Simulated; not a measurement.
# How well does each level of theory give the band gap of cubic perovskite SrTiO₃ (cubic form, which distorts at low temperature)?

Reference value: 3.59 eV (measured, zero-point renormalisation of 336 meV (experimental, the table's column) added back here, indirect; inputs from Miglio et al. (2020), arXiv:2011.12765).

**Question.** Which of these levels comes closest to the reference?
A) Hartree–Fock
B) PBE-D4
C) r²SCAN
D) PBE0

**Answer.** D, PBE0

| level (code) | value (eV) | cell (Å³/atom) | error (eV) |
|---|---|---|---|
| PBE-D4 | 1.87 | 12.01 | -1.72 |
| r²SCAN | 2.26 | 11.91 | -1.33 |
| PBE0 | 4.08 | 11.91 | +0.49 |
| Hartree–Fock | 12.25 | 11.91 | +8.66 |

Closest of the ranked levels: PBE0 (+0.49 eV). Farthest off among them: Hartree–Fock (+8.66 eV). Of the ranked levels only PBE0 lands within 1 eV.

Density-functional gaps are differences of (generalised) Kohn–Sham levels of a static lattice; semilocal ones lie below quasiparticle gaps as a rule. Measured gaps hold zero-point and thermal shifts unless a correction is named. Levels without +SOC have no spin–orbit coupling; where heavier elements are present it shifts gaps, mostly down, and can invert bands.  PBE-D4: the gap is read on the k mesh or supercell of the run alone and can be too large. PBE-D4: the relaxation could not lower the start's symmetry, so the cell can be a saddle point above a distorted one. Values are at the measured cell; PBE-D4 at the level's own equilibrium cell. Cutoffs and k meshes differ between the levels. The program's density-functional and Hartree–Fock values are scalar-relativistic unless marked +SOC, with PAW data made under PBE.

Differences are worked out from the printed values.
